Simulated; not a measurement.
## Lattice parameter a of some elemental solids other than molecular ones

Method: PBE+SOC (PAW). References are measured values corrected to a static lattice.

Values in Å.

```json
[
 {"solid": "bcc W", "reference": "3.16", "PBE+SOC": "3.185", "error (%)": "+0.79"},
 {"solid": "fcc Pb", "reference": "4.902", "PBE+SOC": "5.047", "error (%)": "+2.96"},
 {"solid": "bcc Ba", "reference": "4.995", "PBE+SOC": "5.021", "error (%)": "+0.52"},
 {"solid": "bcc Ta", "reference": "3.299", "PBE+SOC": "3.319", "error (%)": "+0.61"},
 {"solid": "grey tin (α-Sn)", "reference": "6.477", "PBE+SOC": "6.655", "error (%)": "+2.75"},
 {"solid": "bcc Cs", "reference": "6.039", "PBE+SOC": "6.159", "error (%)": "+1.99"},
 {"solid": "fcc Pt", "reference": "3.913", "PBE+SOC": "?", "error (%)": "?"},
 {"solid": "fcc Ir", "reference": "3.831", "PBE+SOC": "3.873", "error (%)": "+1.10"}
]
```

Q: Estimate the withheld PBE+SOC value.

A: The errors of the other rows run from +0.52 % to +2.96 %, with a median of +1.10 %; carried to the reference 3.913 it gives 3.956 Å. The run gives 3.973 Å (+1.53 %); the row was picked among those where that median comes within half of the row's own error. Over these 8 solids the mean error is +1.53 %, the mean absolute error 1.53 % (median 1.31 %), and the worst case fcc Pb at +2.96 %; the value is too high in 8 of 8 cases.

All these references are brought to a static lattice.

Differences are worked out from the printed values.

The program's density-functional and Hartree–Fock values are scalar-relativistic unless marked +SOC, with PAW data made under PBE.

Not in this set, of the elemental solids other than molecular ones with a reference value in our tables and a result at some level: 21 for no value at PBE+SOC (not run, a failed fit, an unstable or unbound cell, or a value held back for tests); 19 for a reference at room or unstated temperature; 4 for a high-temperature or high-pressure phase. These can be a level's worst cases. At least 1 more with a reference value is held back for tests. Layered and molecular crystals are counted apart. The metals Ce to Yb are counted apart.

References as tabulated in Mejia-Rodriguez and Trickey (2018), arXiv:1807.09216; Csonka et al. (2009), arXiv:0903.4037.
